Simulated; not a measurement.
With the unnamed program at the r²SCAN level (PAW), ZrSi2 in the orthorhombic phase (Cmcm; Si on 4c, Si on 4c, Zr on 4c) relaxes to a = 3.690 Å, b = 14.864 Å, c = 3.665 Å. Against the elements it lies at -0.66 eV/atom, with no fitted shifts.

Electronic character: metallic (no gap).

The highest mode at Γ lies at 451 cm⁻¹.

Measured, for comparison: ΔH_f (eV/atom) -0.62 [room temperature; 298 K; as given in Amanda Wang, Ryan Kingsbury, Matthew McDermott et al., Scientific Reports (2021), doi:10.1038/s41598-021-94550-5] against -0.66. The calculation is for a static lattice.

Symmetry was held in the r²SCAN relaxation; of distortions, only those at the zone centre were tested. No spin polarisation was allowed. As this level gives no gap, phonon frequencies hold no LO–TO term and depend on the k-mesh and smearing (Fermi–Dirac, 0.1 eV here). The references are the lowest solids computed at this level, not always the standard phases. Spin–orbit coupling is left out wherever it is not named.

Potentials: the later of the program's two PAW sets.
